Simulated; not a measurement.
# BNH2+ (quartet): correlated methods under varied settings

Aim: run BNH2+ (quartet) at one geometry under a spread of methods and options, and see what each costs and gives.

Method: the settings change from run to run; program: unnamed code, Gaussian basis.

24 further runs of the same task are left out: 3 for a known fault of the program, 11 that didn't finish, 10 set aside as unsound or not needed. Runs told in other sessions of the task aren't counted.

**1. The geometry**

The geometry is a PBE0/def2-TZVP stationary point (not a proven minimum) of the parent state, kept for this charge and spin.

4 atoms, charge 1, spin multiplicity 4.

Atoms are counted from 1 here; the program's logs count them from 0.

Bond lengths: B1–N2 1.367 Å, N2–H3 1.012 Å, N2–H4 1.012 Å. Angles: B1–N2–H3 123.8°, B1–N2–H4 123.8°, H3–N2–H4 112.4°.

Geometry (Å):

```xyz
4
charge 1, multiplicity 4
B     0.00000    0.00000    0.85885
N     0.00000    0.00000   -0.50861
H     0.00000   -0.84095   -1.07203
H     0.00000    0.84095   -1.07203
```

**2. HF (ROHF)/cc-pVDZ**

in.yaml reads:

```yaml
crystal:
  periodic: [false, false, false]
  atoms:
    - {symbol: B, position_ang: [0.000000, 0.000000, 0.858848]}
    - {symbol: N, position_ang: [0.000000, 0.000000, -0.508608]}
    - {symbol: H, position_ang: [0.000000, -0.840950, -1.072031]}
    - {symbol: H, position_ang: [0.000000, 0.840950, -1.072031]}
basis:
  gaussian: {orbitals: cc-pVDZ}
total_charge: 1
magnetization: {spin_polarized: false, initial_magnetization: 3}
hamiltonian: {xc: hf}
output: {orbitals: {seedname: orbitals}}
```

Run with:

```sh
dft run in.yaml --threads 1 --pin off --events-out ev --progress --plain --max-ram 2393MiB
```

Log:

```text
Functional definition: HF
  name "HF"
  cite "Fock, Z. Phys. 61, 126 (1930) doi:10.1007/BF01340294"
  parent pbe
  exchange = exact_x
  correlation = 0
355 factors; integrals over basis functions are off by at most 1.3e-3 eV
mean field evaluation 1: about -2170.4120 eV, gradient 2.4e1 eV
mean field evaluation 2: about -2170.4122 eV, gradient 2.4e1 eV
mean field evaluation 4: about -2172.5760 eV, gradient 2.3e0 eV
mean field evaluation 8: about -2172.6010 eV, gradient 4.2e-4 eV
mean field evaluation 16: about -2172.3034 eV, gradient 1.1e0 eV
mean field evaluation 32: about -2171.6503 eV, gradient 2.7e-1 eV
mean field -2172.60104048 eV, -79.8416155957 hartree, gradient 1.4e-5 eV, S^2 3.750000; 3 other end points of the search recorded, 0 dependent functions left out
reference -2172.60104048 eV, -79.8416155957 hartree; 8, 5 occupied and 30, 33 virtual orbitals, 355 factors
Total energy: -2172.60104048 eV, -79.8416155957 hartree
```

Wall time 0.24 s (1 thread of Arm Neoverse V1, shared host).

**3. MP2 on UHF/cc-pVDZ**

in.yaml, as its differences from that of step 2:

```diff
@@ -8,6 +8,6 @@
 basis:
-  gaussian: {orbitals: cc-pVDZ}
+  gaussian: {orbitals: cc-pVDZ, point_charges: [{charge: -1.00, position_ang: [4.859, -0.782, 0.624]}]}
 total_charge: 1
-magnetization: {spin_polarized: false, initial_magnetization: 3}
-hamiltonian: {xc: hf}
-output: {orbitals: {seedname: orbitals}}
+magnetization: {spin_polarized: true, initial_magnetization: 3}
+correlation: {method: mp2, electrons: valence}
+scf: {lower_state_search: off}
```

Launched as before.

Log, cut to the lines that bear on the results:

```text
Functional definition: HF
  name "HF"
  cite "Fock, Z. Phys. 61, 126 (1930) doi:10.1007/BF01340294"
  parent pbe
[...]
355 factors; integrals over basis functions are off by at most 1.3e-3 eV
[...]
mean field -2175.55542927 eV, -79.9501873811 hartree, gradient 2.0e-6 eV, S^2 3.754568; 0 other end points of the search recorded, 0 dependent functions left out
2 core orbitals not correlated: weight in the atoms' cores, before any rotation towards them, 1.000 or more for the frozen orbitals, at most 0.000 for the correlated occupied ones
reference -2175.55542927 eV, -79.9501873811 hartree; 6, 3 occupied and 30, 33 virtual orbitals, 355 factors
second order -4.25691703 eV of doubles, -0.00000000 eV of singles
Total energy: -2179.81234629 eV, -80.1066261964 hartree
Checks for a lower state left out: stability, starts, cluster_reference, orbital_swaps, neighbouring_geometries, increment
```

Wall time 0.15 s (1 thread of Arm Neoverse V1, shared host).

From the report: ⟨S²⟩ of the determinant 3.755 (pure quartet: 3.75).

**4. CASCI(9,8)/6-31G**

in.yaml reads:

```yaml
crystal:
  periodic: [false, false, false]
  atoms:
    - {symbol: B, position_ang: [0.000000, 0.000000, 0.858848]}
    - {symbol: N, position_ang: [0.000000, 0.000000, -0.508608]}
    - {symbol: H, position_ang: [0.000000, -0.840950, -1.072031]}
    - {symbol: H, position_ang: [0.000000, 0.840950, -1.072031]}
basis:
  gaussian: {orbitals: 6-31G}
total_charge: 1
magnetization: {spin_polarized: false, initial_magnetization: 3}
correlation: {active_space: {window: {electrons: 9, orbitals: 8}, fixed_orbitals: true, states: [{multiplicity: 4, weights: [1, 1]}], root: 0}}
scf: {lower_state_search: off}
```

Same command.

Log:

```text
Functional definition: HF
  name "HF"
  cite "Fock, Z. Phys. 61, 126 (1930) doi:10.1007/BF01340294"
  parent pbe
  exchange = exact_x
  correlation = 0
these checks for a lower state are left out or cut short: stability, starts, cluster_reference, orbital_swaps, neighbouring_geometries, increment
513 factors; integrals over basis functions are off by at most 2.5e-7 eV
mean field evaluation 1: about -2169.8199 eV, gradient 2.2e1 eV
mean field evaluation 2: about -2169.8247 eV, gradient 2.2e1 eV
mean field evaluation 4: about -2171.6741 eV, gradient 2.0e0 eV
mean field evaluation 8: about -2171.6910 eV, gradient 2.4e-4 eV
mean field -2171.69097136 eV, -79.8081711724 hartree, gradient 1.4e-6 eV, S^2 3.750000; 0 other end points of the search recorded, 0 dependent functions left out
reference -2171.69097136 eV, -79.8081711724 hartree; 8, 5 occupied and 14, 17 virtual orbitals, 513 factors
state -2171.86321055 eV, -79.8145008460 hartree
state -2170.24345632 eV, -79.7549759758 hartree
Total energy: -2171.86321055 eV, -79.8145008460 hartree
Checks for a lower state left out: stability, starts, cluster_reference, orbital_swaps, neighbouring_geometries, increment
```

Wall time 0.24 s (1 thread of Arm Neoverse V1, shared host).

From the report: 400 determinants; active occupations (of the averaged states) 2.00, 2.00, 2.00, 1.00, 1.00, 0.50, 0.50, 0.00.

**5. BCCD/cc-pVDZ**

in.yaml reads:

```yaml
crystal:
  periodic: [false, false, false]
  atoms:
    - {symbol: B, position_ang: [0.000000, 0.000000, 0.858848]}
    - {symbol: N, position_ang: [0.000000, 0.000000, -0.508608]}
    - {symbol: H, position_ang: [0.000000, -0.840950, -1.072031]}
    - {symbol: H, position_ang: [0.000000, 0.840950, -1.072031]}
basis:
  gaussian: {orbitals: cc-pVDZ}
total_charge: 1
magnetization: {spin_polarized: true, initial_magnetization: 3}
hamiltonian: {xc: {name: B3LYP}}
correlation: {method: bccd, electrons: outside_noble_gas}
scf: {lower_state_search: full}
output: {forces: true}
```

Launched as before.

Log, cut to the lines that bear on the results:

```text
Functional definition: B3LYP
  name "B3LYP"
  cite "Stephens, Devlin, Chabalowski & Frisch, J. Phys. Chem. 98, 11623 (1994) doi:10.1021/j100096a001"
  cite "Becke, Phys. Rev. A 38, 3098 (1988) doi:10.1103/PhysRevA.38.3098"
  cite "Lee, Yang & Parr, Phys. Rev. B 37, 785 (1988) doi:10.1103/PhysRevB.37.785"
  cite "Vosko, Wilk & Nusair, Can. J. Phys. 58, 1200 (1980) doi:10.1139/p80-159"
[...]
355 factors; integrals over basis functions are off by at most 1.3e-3 eV
[...]
mean field -2183.67774032 eV, -80.2486768069 hartree, gradient 6.0e-6 eV, S^2 3.751562; 6 other end points of the search recorded, 0 dependent functions left out
2 core orbitals not correlated: weight in the atoms' cores, before any rotation towards them, 1.000 or more for the frozen orbitals, at most 0.000 for the correlated occupied ones
reference -2172.47731904 eV, -79.8370689167 hartree; 6, 3 occupied and 30, 33 virtual orbitals, 355 factors
second order -4.40441494 eV of doubles, -0.13335810 eV of singles
cycle   1  -4.92455848 eV  change   -3.9e-1 eV  update   3.7e-2
[...]
cycle  12  -5.06970539 eV  change    3.7e-7 eV  update   2.8e-7
[...]
Total energy: -2177.54702443 eV, -80.0233771535 hartree
Atom 0 at     0.000000     0.000000     0.858848 Å, force     0.000000    -0.000000     6.113149 eV/Å
Atom 1 at     0.000000     0.000000    -0.508608 Å, force     0.000000     0.000000    -4.479278 eV/Å
Atom 2 at     0.000000    -0.840950    -1.072031 Å, force    -0.000000    -1.096135    -0.816936 eV/Å
Atom 3 at     0.000000     0.840950    -1.072031 Å, force    -0.000000     1.096135    -0.816936 eV/Å
Dipole moment:    -0.000000     0.000000    -0.431815 e Å
```

Wall time 4 s (1 thread of Arm Neoverse V1, shared host).

From the report: ⟨S²⟩ of the determinant 3.752 (pure quartet: 3.75); correlation -5.0697 eV; largest double amplitude 0.03.

**6. NEVPT2(3,7)/cc-pVDZ**

in.yaml reads:

```yaml
crystal:
  periodic: [false, false, false]
  atoms:
    - {symbol: B, position_ang: [0.000000, 0.000000, 0.858848]}
    - {symbol: N, position_ang: [0.000000, 0.000000, -0.508608]}
    - {symbol: H, position_ang: [0.000000, -0.840950, -1.072031]}
    - {symbol: H, position_ang: [0.000000, 0.840950, -1.072031]}
basis:
  gaussian: {orbitals: cc-pVDZ}
total_charge: 1
magnetization: {spin_polarized: false, initial_magnetization: 3}
correlation: {method: sc_nevpt2, electrons: valence, active_space: {window: {electrons: 3, orbitals: 7}, states: [{multiplicity: 4, weights: [1, 0.5]}]}}
accuracy: high
```

Same command.

Log, cut to the lines that bear on the results:

```text
Functional definition: HF
  name "HF"
  cite "Fock, Z. Phys. 61, 126 (1930) doi:10.1007/BF01340294"
  parent pbe
[...]
824 factors; integrals over basis functions are off by at most 3.4e-9 eV
[...]
mean field -2172.60106320 eV, -79.8416164307 hartree, gradient 2.5e-8 eV, S^2 3.750000; 6 other end points of the search recorded, 0 dependent functions left out
reference -2172.60106320 eV, -79.8416164307 hartree; 8, 5 occupied and 30, 33 virtual orbitals, 824 factors
state -2172.70412151 eV, -79.8454037539 hartree
state -2171.62990707 eV, -79.8059271012 hartree
state -2172.70412151 eV, -79.8454037539 hartree; corrected -2177.02029108 eV, -80.0040200598 hartree
state -2171.62990707 eV, -79.8059271012 hartree; corrected -2175.92835444 eV, -79.9638921284 hartree
Total energy: -2176.65631220 eV, -79.9906440827 hartree
```

Run time: 2.8 s. Hardware: 1 thread of Arm Neoverse V1, shared host.

From the report: 11 determinants; active occupations (of the averaged states) 1.00, 1.00, 0.66, 0.33, 0.00, 0.00, 0.00.

**7. NEVPT2(5,5)/cc-pVDZ**

in.yaml, as its differences from that of step 6:

```diff
@@ -11,3 +11,3 @@
 magnetization: {spin_polarized: false, initial_magnetization: 3}
-correlation: {method: sc_nevpt2, electrons: valence, active_space: {window: {electrons: 3, orbitals: 7}, states: [{multiplicity: 4, weights: [1, 0.5]}]}}
-accuracy: high
+correlation: {method: sc_nevpt2, electrons: valence, active_space: {window: {electrons: 5, orbitals: 5}}}
+output: {forces: true}
```

Same command.

Log, cut to the lines that bear on the results:

```text
Functional definition: HF
  name "HF"
  cite "Fock, Z. Phys. 61, 126 (1930) doi:10.1007/BF01340294"
  parent pbe
[...]
355 factors; integrals over basis functions are off by at most 1.3e-3 eV
[...]
mean field -2172.60104048 eV, -79.8416155957 hartree, gradient 8.7e-7 eV, S^2 3.750000; 6 other end points of the search recorded, 0 dependent functions left out
reference -2172.60104048 eV, -79.8416155957 hartree; 8, 5 occupied and 30, 33 virtual orbitals, 355 factors
state -2173.09431650 eV, -79.8597431552 hartree
state -2173.09431650 eV, -79.8597431552 hartree; corrected -2176.93756296 eV, -80.0009798576 hartree
[...]
WARN: the results are in doubt because the forces break the atoms' symmetry
Total energy: -2176.93756296 eV, -80.0009798576 hartree
Atom 0 at     0.000000     0.000000     0.858848 Å, force    -0.000000     0.003186     5.989215 eV/Å
Atom 1 at     0.000000     0.000000    -0.508608 Å, force     0.000000     0.259205    -4.376299 eV/Å
Atom 2 at     0.000000    -0.840950    -1.072031 Å, force    -0.000000    -1.225114    -0.896947 eV/Å
Atom 3 at     0.000000     0.840950    -1.072031 Å, force    -0.000000     0.962723    -0.715969 eV/Å
Dipole moment:     0.000000     0.003136    -0.432393 e Å
In doubt: the forces break the atoms' symmetry
```

It took 0.99 s on 1 thread of Arm Neoverse V1, shared host.

From the report: 17 determinants; active occupations 1.98, 1.00, 1.00, 1.00, 0.02. Mind the lines of doubt at the end of the log.

**8. CCSDT on ROHF/cc-pVDZ**

in.yaml, as its differences from that of step 7:

```diff
@@ -11,3 +11,2 @@
 magnetization: {spin_polarized: false, initial_magnetization: 3}
-correlation: {method: sc_nevpt2, electrons: valence, active_space: {window: {electrons: 5, orbitals: 5}}}
-output: {forces: true}
+correlation: {method: ccsdt, electrons: valence}
```

Launched as before.

Log, cut to the lines that bear on the results:

```text
Functional definition: HF
  name "HF"
  cite "Fock, Z. Phys. 61, 126 (1930) doi:10.1007/BF01340294"
  parent pbe
[...]
713 factors; integrals over basis functions are off by at most 2.2e-7 eV
[...]
mean field -2172.60106313 eV, -79.8416164283 hartree, gradient 8.7e-7 eV, S^2 3.750000; 6 other end points of the search recorded, 0 dependent functions left out
[...]
determinant -2172.60106313 eV, -79.8416164283 hartree, with singles and doubles -2177.57733864 eV, -80.0244911801 hartree
determinant -2171.64944053 eV, -79.8066449427 hartree, with singles and doubles -2176.55088919 eV, -79.9867698584 hartree
2 core orbitals not correlated: weight in the atoms' cores, before any rotation towards them, 1.000 or more for the frozen orbitals, at most 0.000 for the correlated occupied ones
reference -2172.60106313 eV, -79.8416164283 hartree; 6, 3 occupied and 30, 33 virtual orbitals, 713 factors
second order -4.29406910 eV of doubles, -0.06545547 eV of singles
cycle   1  -4.80875174 eV  change   -4.5e-1 eV  update   4.7e-2
[...]
cycle  15  -5.08271860 eV  change    7.6e-7 eV  update   3.3e-7
Total energy: -2177.68378174 eV, -80.0284028918 hartree
```

It took 5.5 s on 1 thread of Arm Neoverse V1, shared host.

From the report: correlation -5.0827 eV; T1 0.013; largest double amplitude 0.03.

**9. NEVPT2(3,8)/def2-SVP**

in.yaml, as its differences from that of step 8:

```diff
@@ -8,5 +8,7 @@
 basis:
-  gaussian: {orbitals: cc-pVDZ}
+  gaussian: {orbitals: def2-SVP}
 total_charge: 1
 magnetization: {spin_polarized: false, initial_magnetization: 3}
-correlation: {method: ccsdt, electrons: valence}
+hamiltonian: {pseudopotentials: {relativity: none}}
+correlation: {method: sc_nevpt2, electrons: outside_noble_gas, active_space: {window: {electrons: 3, orbitals: 8}, states: [{multiplicity: 4, weights: [1, 0.5, 0.5, 0.5]}]}}
+output: {forces: true}
```

Same command.

Log, cut to the lines that bear on the results:

```text
Functional definition: HF
  name "HF"
  cite "Fock, Z. Phys. 61, 126 (1930) doi:10.1007/BF01340294"
  parent pbe
[...]
716 factors; integrals over basis functions are off by at most 2.2e-7 eV
[...]
mean field -2170.73474301 eV, -79.7730304286 hartree, gradient 8.0e-7 eV, S^2 3.750000; 6 other end points of the search recorded, 0 dependent functions left out
reference -2170.73474301 eV, -79.7730304286 hartree; 8, 5 occupied and 30, 33 virtual orbitals, 716 factors
state -2170.76912565 eV, -79.7742939676 hartree
state -2169.76649758 eV, -79.7374480654 hartree
state -2164.73020953 eV, -79.5523678933 hartree
state -2164.23142042 eV, -79.5340377319 hartree
state -2170.76912565 eV, -79.7742939676 hartree; corrected -2175.26864459 eV, -79.9396482386 hartree
state -2169.76649758 eV, -79.7374480654 hartree; corrected -2174.22145291 eV, -79.9011646544 hartree
state -2164.73020953 eV, -79.5523678933 hartree; corrected -2169.51774160 eV, -79.7283064519 hartree
state -2164.23142042 eV, -79.5340377319 hartree; corrected -2169.27597172 eV, -79.7194215727 hartree
[...]
WARN: the results are in doubt because the forces break the atoms' symmetry
Total energy: -2172.71049108 eV, -79.8456378312 hartree
Atom 0 at     0.000000     0.000000     0.858848 Å, force     0.000000     0.094212     6.513142 eV/Å
Atom 1 at     0.000000     0.000000    -0.508608 Å, force    -0.000000    -0.094277    -4.537343 eV/Å
Atom 2 at     0.000000    -0.840950    -1.072031 Å, force     0.000000    -1.612470    -1.064476 eV/Å
Atom 3 at     0.000000     0.840950    -1.072031 Å, force    -0.000000     1.612535    -0.911323 eV/Å
Dipole moment:     0.000000     0.090232    -0.174808 e Å
In doubt: the forces break the atoms' symmetry
```

It took 6 s on 1 thread of Arm Neoverse V1, shared host.

From the report: 31 determinants; active occupations (of the averaged states) 1.00, 0.80, 0.60, 0.40, 0.20, 0.00, 0.00, 0.00. Mind the lines of doubt at the end of the log.

**10. BCCD(T) on UHF/cc-pVDZ**

in.yaml reads:

```yaml
crystal:
  periodic: [false, false, false]
  atoms:
    - {symbol: B, position_ang: [0.000000, 0.000000, 0.858848]}
    - {symbol: N, position_ang: [0.000000, 0.000000, -0.508608]}
    - {symbol: H, position_ang: [0.000000, -0.840950, -1.072031]}
    - {symbol: H, position_ang: [0.000000, 0.840950, -1.072031]}
basis:
  gaussian: {orbitals: cc-pVDZ, fitting: {mean_field: def2-universal-jkfit}}
total_charge: 1
magnetization: {spin_polarized: true, initial_magnetization: 3}
hamiltonian: {pseudopotentials: {relativity: none}}
correlation: {method: bccd_t, electrons: outside_noble_gas, diis_vectors: 1}
scf: {omitted_lower_state_checks: [cluster_reference]}
```

The command is unchanged.

Log, cut to the lines that bear on the results:

```text
Functional definition: HF
  name "HF"
  cite "Fock, Z. Phys. 61, 126 (1930) doi:10.1007/BF01340294"
  parent pbe
[...]
188 factors; integrals over basis functions are off by at most 1.9e-1 eV
[...]
mean field -2172.69268391 eV, -79.8449834297 hartree, gradient 1.1e-6 eV, S^2 3.754537; 6 other end points of the search recorded, 0 dependent functions left out
2 core orbitals not correlated: weight in the atoms' cores, before any rotation towards them, 1.000 or more for the frozen orbitals, at most 0.000 for the correlated occupied ones
reference -2172.69268391 eV, -79.8449834297 hartree; 6, 3 occupied and 30, 33 virtual orbitals, 188 factors
second order -4.25688948 eV of doubles, -0.00000000 eV of singles
cycle   1  -4.71758689 eV  change   -4.6e-1 eV  update   4.3e-2
[...]
cycle  11  -4.88260874 eV  change    2.2e-6 eV  update   3.7e-6
perturbative correction -0.09579876 eV, -0.0035205395 hartree
Total energy: -2177.67109141 eV, -80.0279365309 hartree
Checks for a lower state left out: cluster_reference
```

Run time: 0.72 s. Hardware: 1 thread of Arm Neoverse V1, shared host.

From the report: ⟨S²⟩ of the determinant 3.755 (pure quartet: 3.75); correlation -4.9784 eV; largest double amplitude 0.03.

**11. The runs in one table**


```
                                          level         correlated  functions  energy (eV)  from UCCSDT(Q) (meV)    time
                              HF (ROHF)/cc-pVDZ                            38   -2172.6010                5089.3  0.24 s
     MP2 on UHF/cc-pVDZ (beside a point charge)            valence         38   -2179.8123                        0.15 s
   CASCI(9,8)/6-31G (lowest root of an average)                            22   -2171.8632                        0.24 s
               BCCD/cc-pVDZ (on B3LYP orbitals)  outside noble gas         38   -2177.5470                 143.3     4 s
   NEVPT2(3,7)/cc-pVDZ (mean of several states)            valence         38   -2176.6563                         2.8 s
                          NEVPT2(5,5)/cc-pVDZ †            valence         38   -2176.9376                        0.99 s
                          CCSDT on ROHF/cc-pVDZ            valence         38   -2177.6838                   6.5   5.5 s
NEVPT2(3,8)/def2-SVP (mean of several states) †  outside noble gas         38   -2172.7105                           6 s
                         BCCD(T) on UHF/cc-pVDZ  outside noble gas         38   -2177.6711                        0.72 s
```

**12. Results**

```
quantity                                                 value
    runs                                                     9
quickest    MP2 on UHF/cc-pVDZ (beside a point charge), 0.15 s
 slowest  NEVPT2(3,8)/def2-SVP (mean of several states) †, 6 s
```

**Reading.** Total energies in different bases, with other cores or another treatment of relativity can't be set against each other. NEVPT2(3,8)/def2-SVP (mean of several states) † took 40 times as long as MP2 on UHF/cc-pVDZ (beside a point charge); the jobs differ in more than the method. Among the correlated runs with a miss given, it spans +7 to +143 meV. Hartree-Fock, CASSCF and CASCI lack dynamic correlation by design. Cores frozen from Kohn-Sham orbitals shift the total energy.
